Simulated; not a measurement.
# C₃H₃FS: single points with varied inputs

Aim: run C₃H₃FS under a spread of inputs, and see what each costs and gives.

Program: an electronic-structure code, Gaussian basis. Level of theory: the settings change from run to run. These are calculated values, not measurements.

## Step 1: The molecule

The structure was relaxed beforehand with PBE0-D4 in a triple-zeta def2 set.

SMILES `FCC1=CS1`, 8 atoms, charge 0, spin multiplicity 1.

Atoms are counted from 1 here; the program's logs count them from 0.

Bond lengths: F1–C2 1.376 Å, C2–C3 1.463 Å, C2–H6 1.094 Å, C2–H7 1.096 Å, C3–C4 1.276 Å, C3–S5 1.843 Å, C4–S5 1.821 Å, C4–H8 1.076 Å. Angles: F1–C2–C3 111.1°, F1–C2–H6 108.7°, F1–C2–H7 108.0°, C3–C2–H6 109.8°, C3–C2–H7 109.6°, H6–C2–H7 109.6°, C2–C3–C4 152.7°, C2–C3–S5 138.1°, C4–C3–S5 68.7°, C3–C4–S5 70.5°, C3–C4–H8 150.9°, S5–C4–H8 138.4°, C3–S5–C4 40.7°.

## Step 2: BLYP/cc-pVDZ

Set apart from the defaults: atoms shaken by 0.15 Å, D4 dispersion.

in.yaml

```yaml
crystal:
  periodic: [false, false, false]
  atoms:
    - {symbol: F, position_ang: [-0.019748, 1.901819, 1.300345]}
    - {symbol: C, position_ang: [0.860165, 0.523650, 0.311595]}
    - {symbol: C, position_ang: [-0.410734, -0.005550, -0.063018]}
    - {symbol: C, position_ang: [-0.578603, -1.410074, -0.418813]}
    - {symbol: S, position_ang: [-2.052870, -0.396589, -1.376185]}
    - {symbol: H, position_ang: [1.407549, 0.252047, 0.905090]}
    - {symbol: H, position_ang: [0.841474, 1.643193, -0.286604]}
    - {symbol: H, position_ang: [-0.197425, -2.430151, -0.497641]}
basis:
  gaussian: {orbitals: cc-pVDZ}
hamiltonian: {xc: {name: BLYP}, dispersion: d4}
output: {forces: true}
```

Run with:

```sh
$ dft run in.yaml --threads 2 --pin off --events-out ev --progress --plain --max-ram 4352MiB
```

The program printed, cut to the lines that bear on the results:

```text
Functional definition: BLYP
  name "BLYP"
  cite "Becke, Phys. Rev. A 38, 3098 (1988) doi:10.1103/PhysRevA.38.3098"
  cite "Lee, Yang & Parr, Phys. Rev. B 37, 785 (1988) doi:10.1103/PhysRevB.37.785"
[...]
1101 factors; their error is unknown
[...]
mean field -16702.29446377 eV, -613.7980003218 hartree, gradient 2.2e-5 eV, S^2 0.000000; 1 other end points of the search recorded, 0 dependent functions left out
[...]
reference -16702.29475400 eV, -613.7980109876 hartree; 23, 23 occupied and 66, 66 virtual orbitals, 1101 factors
Total energy: -16702.65333253 eV, -613.8111885055 hartree
Atom 0 at    -0.019748     1.901819     1.300345 Å, force     0.699132    -0.671106    -0.033980 eV/Å
Atom 1 at     0.860165     0.523650     0.311595 Å, force   -15.171613    12.091577   -13.847960 eV/Å
Atom 2 at    -0.410734    -0.005550    -0.063018 Å, force     0.415190    -7.854182    -1.512555 eV/Å
Atom 3 at    -0.578603    -1.410074    -0.418813 Å, force    -1.773350     6.105039     0.158673 eV/Å
Atom 4 at    -2.052870    -0.396589    -1.376185 Å, force     2.894166    -0.460470     1.775316 eV/Å
Atom 5 at     1.407549     0.252047     0.905090 Å, force    11.621812    -6.131449    12.068681 eV/Å
Atom 6 at     0.841474     1.643193    -0.286604 Å, force     1.349460    -2.949103     1.326511 eV/Å
Atom 7 at    -0.197425    -2.430151    -0.497641 Å, force    -0.034797    -0.130306     0.065315 eV/Å
Dipole moment:     0.377392    -0.693042    -0.323678 e Å
```

Wall time 1.8 s (2 threads of Arm Neoverse V2, shared host).

Largest force 23.836 eV/Å, dipole 4.10 D.

## Step 3: RPBE/6-31G

This run has atoms shaken by 0.08 Å, density fitting with cc-pVTZ-jkfit, D3(BJ) dispersion, relativity set to scalar, high accuracy.

in.yaml

```yaml
crystal:
  periodic: [false, false, false]
  atoms:
    - {symbol: F, position_ang: [-0.224536, 1.681839, 1.264274]}
    - {symbol: C, position_ang: [0.560944, 0.756498, 0.448840]}
    - {symbol: C, position_ang: [-0.263068, -0.258061, -0.143485]}
    - {symbol: C, position_ang: [-0.474461, -1.558446, -0.417198]}
    - {symbol: S, position_ang: [-1.879925, -0.375979, -1.112600]}
    - {symbol: H, position_ang: [1.421215, 0.614539, 0.926703]}
    - {symbol: H, position_ang: [0.889722, 1.388889, -0.560215]}
    - {symbol: H, position_ang: [-0.115035, -2.533536, -0.639152]}
basis:
  gaussian: {orbitals: 6-31G, fitting: {mean_field: cc-pVTZ-jkfit}}
hamiltonian: {xc: {name: RPBE}, dispersion: d3bj, pseudopotentials: {relativity: scalar}}
accuracy: high
```

Launched as before.

The program printed:

```text
Functional definition: RPBE
  name "RPBE"
  cite "Hammer, Hansen & Nørskov, Phys. Rev. B 59, 7413 (1999) doi:10.1103/PhysRevB.59.7413"
  cite "Perdew, Burke & Ernzerhof, Phys. Rev. Lett. 77, 3865 (1996) doi:10.1103/PhysRevLett.77.3865"
  parameter kappa = 0.804
  parameter beta = 0.06672455060314922
  exchange = rpbe_x(kappa = kappa, mu = beta*pi^2/3)
  correlation = pbe_c(beta = beta)
527 factors; integrals over basis functions are off by at most 4.8e-3 eV
mean field evaluation 1: about -16731.3467 eV, gradient 3.5e1 eV
mean field evaluation 2: about -16726.2517 eV, gradient 5.2e1 eV
mean field evaluation 4: about -16734.3540 eV, gradient 6.6e0 eV
mean field evaluation 8: about -16734.4734 eV, gradient 7.7e-2 eV
mean field evaluation 16: about -16734.4719 eV, gradient 1.9e-6 eV
mean field -16734.47192950 eV, -614.9805003767 hartree, gradient 8.0e-8 eV, S^2 0.000000; 0 other end points of the search recorded, 0 dependent functions left out
reference -16734.47193183 eV, -614.9805004623 hartree; 23, 23 occupied and 32, 32 virtual orbitals, 527 factors
Total energy: -16735.39014243 eV, -615.0142440796 hartree
Relativity: scalar
```

Run time: 1.5 s. Hardware: 2 threads of Arm Neoverse V2, shared host.

## Step 4: r2SCAN0/aug-cc-pVTZ

Options: coordinates scaled by 0.96.

in.yaml

```yaml
crystal:
  periodic: [false, false, false]
  atoms:
    - {symbol: F, position_ang: [-0.187191, 1.591598, 1.198186]}
    - {symbol: C, position_ang: [0.519888, 0.853547, 0.360803]}
    - {symbol: C, position_ang: [-0.239045, -0.219168, -0.133770]}
    - {symbol: C, position_ang: [-0.397027, -1.398928, -0.421337]}
    - {symbol: S, position_ang: [-1.734569, -0.462668, -1.046971]}
    - {symbol: H, position_ang: [1.365743, 0.488883, 0.866032]}
    - {symbol: H, position_ang: [0.823657, 1.467772, -0.437258]}
    - {symbol: H, position_ang: [-0.063136, -2.375852, -0.439253]}
basis:
  gaussian: {orbitals: aug-cc-pVTZ}
hamiltonian: {xc: {name: r2SCAN0}}
output: {forces: true}
```

The command is unchanged.

The program printed, cut to the lines that bear on the results:

```text
Functional definition: r2SCAN0
  name "r2SCAN0"
  cite "Bursch, Neugebauer, Ehlert & Grimme, J. Chem. Phys. 156, 134105 (2022) doi:10.1063/5.0086040"
  cite "Furness, Kaplan, Ning, Perdew & Sun, J. Phys. Chem. Lett. 11, 8208 (2020) doi:10.1021/acs.jpclett.0c02405"
  cite "Furness, Kaplan, Ning, Perdew & Sun, J. Phys. Chem. Lett. 11, 9248 (2020) doi:10.1021/acs.jpclett.0c03077"
  parent r2scan
[...]
1354 factors; their error is unknown
[...]
mean field -16706.81932649 eV, -613.9642859598 hartree, gradient 6.3e-5 eV, S^2 0.000000; 0 other end points of the search recorded, 0 dependent functions left out
[...]
reference -16706.81934392 eV, -613.9642866000 hartree; 23, 23 occupied and 280, 280 virtual orbitals, 1354 factors
Total energy: -16706.81934392 eV, -613.9642866000 hartree
Atom 0 at    -0.187191     1.591598     1.198186 Å, force    -1.351637     1.500202     1.650828 eV/Å
Atom 1 at     0.519888     0.853547     0.360803 Å, force     0.704670     0.117858    -0.148367 eV/Å
Atom 2 at    -0.239045    -0.219168    -0.133770 Å, force     0.498346     1.991300     0.709617 eV/Å
Atom 3 at    -0.397027    -1.398928    -0.421337 Å, force     0.133418    -3.047899    -0.350721 eV/Å
Atom 4 at    -1.734569    -0.462668    -1.046971 Å, force    -2.371480     0.619455    -1.263949 eV/Å
Atom 5 at     1.365743     0.488883     0.866032 Å, force     1.315877    -0.524222     0.646241 eV/Å
Atom 6 at     0.823657     1.467772    -0.437258 Å, force     0.562406     0.842256    -1.208736 eV/Å
Atom 7 at    -0.063136    -2.375852    -0.439253 Å, force     0.508399    -1.498950    -0.034913 eV/Å
Dipole moment:     0.606395    -0.270765     0.014785 e Å
```

It took 15 s on 2 threads of Arm Neoverse V2, shared host; peak memory 1 GiB.

Largest force 3.071 eV/Å, dipole 3.19 D.

## Step 5: CAM-B3LYP/def2-TZVPP

This run has charge -1, multiplicity 2, coordinates scaled by 1.25, D3(BJ) with three-body dispersion.

in.yaml

```yaml
crystal:
  periodic: [false, false, false]
  atoms:
    - {symbol: F, position_ang: [-0.243738, 2.072393, 1.560137]}
    - {symbol: C, position_ang: [0.676938, 1.111390, 0.469796]}
    - {symbol: C, position_ang: [-0.311257, -0.285375, -0.174180]}
    - {symbol: C, position_ang: [-0.516962, -1.821520, -0.548616]}
    - {symbol: S, position_ang: [-2.258554, -0.602432, -1.363244]}
    - {symbol: H, position_ang: [1.778311, 0.636566, 1.127646]}
    - {symbol: H, position_ang: [1.072470, 1.911162, -0.569347]}
    - {symbol: H, position_ang: [-0.082209, -3.093558, -0.571944]}
basis:
  gaussian: {orbitals: def2-TZVPP}
total_charge: -1
magnetization: {spin_polarized: true, initial_magnetization: 1}
hamiltonian: {xc: {name: CAM-B3LYP}, dispersion: d3bjatm}
output: {forces: true}
```

Same command.

The program printed, cut to the lines that bear on the results:

```text
Functional definition: CAM-B3LYP
  name "CAM-B3LYP"
  cite "Yanai, Tew & Handy, Chem. Phys. Lett. 393, 51 (2004) doi:10.1016/j.cplett.2004.06.011"
  cite "Iikura, Tsuneda, Yanai & Hirao, J. Chem. Phys. 115, 3540 (2001) doi:10.1063/1.1383587"
  cite "Becke, Phys. Rev. A 38, 3098 (1988) doi:10.1103/PhysRevA.38.3098"
  cite "Lee, Yang & Parr, Phys. Rev. B 37, 785 (1988) doi:10.1103/PhysRevB.37.785"
  cite "Vosko, Wilk & Nusair, Can. J. Phys. 58, 1200 (1980) doi:10.1139/p80-159"
[...]
  # Exact exchange under (alpha + beta erf(omega r))/r, Becke's under what is left of 1/r.
[...]
1169 factors; their error is unknown
252 factors; integrals over basis functions are off by at most 2.5e-5 eV
[...]
mean field -16701.93827270 eV, -613.7849105414 hartree, gradient 2.6e-5 eV, S^2 0.991422; 6 other end points of the search recorded, 0 dependent functions left out
[...]
reference -16701.93839927 eV, -613.7849151926 hartree; 24, 23 occupied and 184, 185 virtual orbitals, 1169 factors
Total energy: -16702.06088981 eV, -613.7894166371 hartree
Atom 0 at    -0.243738     2.072393     1.560137 Å, force     2.533315    -2.335148    -2.747119 eV/Å
Atom 1 at     0.676938     1.111390     0.469796 Å, force     1.598843    -0.195015    -0.052607 eV/Å
Atom 2 at    -0.311257    -0.285375    -0.174180 Å, force    -1.124798    -4.191050    -1.348835 eV/Å
Atom 3 at    -0.516962    -1.821520    -0.548616 Å, force     0.360291     4.806878     0.959048 eV/Å
Atom 4 at    -2.258554    -0.602432    -1.363244 Å, force     2.387162    -1.366430     1.060240 eV/Å
Atom 5 at     1.778311     0.636566     1.127646 Å, force    -3.361103     1.907369    -1.716129 eV/Å
Atom 6 at     1.072470     1.911162    -0.569347 Å, force    -1.520380    -2.348541     3.660707 eV/Å
Atom 7 at    -0.082209    -3.093558    -0.571944 Å, force    -0.873329     3.721936     0.184695 eV/Å
Dipole moment:     0.696117     0.103453     0.091625 e Å
```

It took 31 s on 2 threads of Arm Neoverse V2, shared host; peak memory 0.86 GiB.

Largest force 4.915 eV/Å, ⟨S²⟩ 0.991. The spin excess of 0.24 shows a contaminated determinant.

## Step 6: BLYP/def2-TZVPP

Set apart from the defaults: atoms shaken by 0.15 Å, density fitting with def2-universal-jkfit, D3(BJ) with three-body dispersion.

in.yaml

```yaml
crystal:
  periodic: [false, false, false]
  atoms:
    - {symbol: F, position_ang: [-0.023983, 1.383268, 1.399591]}
    - {symbol: C, position_ang: [0.715605, 0.910619, 0.552993]}
    - {symbol: C, position_ang: [-0.314825, -0.166224, -0.051111]}
    - {symbol: C, position_ang: [-0.353622, -1.599886, -0.393907]}
    - {symbol: S, position_ang: [-1.869508, -0.616535, -0.995169]}
    - {symbol: H, position_ang: [1.474279, 0.551526, 0.881068]}
    - {symbol: H, position_ang: [1.080494, 1.536145, -0.247424]}
    - {symbol: H, position_ang: [-0.146176, -2.355799, -0.488976]}
basis:
  gaussian: {orbitals: def2-TZVPP, fitting: {mean_field: def2-universal-jkfit}}
hamiltonian: {xc: {name: BLYP}, dispersion: d3bjatm}
output: {forces: true}
```

Launched as before.

The program printed, cut to the lines that bear on the results:

```text
Functional definition: BLYP
  name "BLYP"
  cite "Becke, Phys. Rev. A 38, 3098 (1988) doi:10.1103/PhysRevA.38.3098"
  cite "Lee, Yang & Parr, Phys. Rev. B 37, 785 (1988) doi:10.1103/PhysRevB.37.785"
[...]
484 factors; integrals over basis functions are off by at most 1.6e0 eV
[...]
mean field -16704.58852499 eV, -613.8823055165 hartree, gradient 8.2e-5 eV, S^2 0.000000; 0 other end points of the search recorded, 0 dependent functions left out
[...]
reference -16704.58884626 eV, -613.8823173232 hartree; 23, 23 occupied and 185, 185 virtual orbitals, 484 factors
Total energy: -16704.93388996 eV, -613.8949974450 hartree
Atom 0 at    -0.023983     1.383268     1.399591 Å, force    -4.725862     5.696586     7.429425 eV/Å
Atom 1 at     0.715605     0.910619     0.552993 Å, force    -6.367404    -1.178260   -10.393746 eV/Å
Atom 2 at    -0.314825    -0.166224    -0.051111 Å, force     2.102089    -7.770826    -2.448348 eV/Å
Atom 3 at    -0.353622    -1.599886    -0.393907 Å, force    -7.211563    31.698470     4.498822 eV/Å
Atom 4 at    -1.869508    -0.616535    -0.995169 Å, force     0.314626     0.366813     0.251750 eV/Å
Atom 5 at     1.474279     0.551526     0.881068 Å, force     9.206255    -5.396175     4.305212 eV/Å
Atom 6 at     1.080494     1.536145    -0.247424 Å, force    -0.395972     1.153559    -0.766088 eV/Å
Atom 7 at    -0.146176    -2.355799    -0.488976 Å, force     7.077832   -24.570167    -2.877026 eV/Å
Dipole moment:     0.567599    -0.019645     0.069913 e Å
```

It took 2.3 s on 2 threads of Arm Neoverse V2, shared host.

Largest force 32.818 eV/Å, dipole 2.75 D.

[end of part 1 of 2]
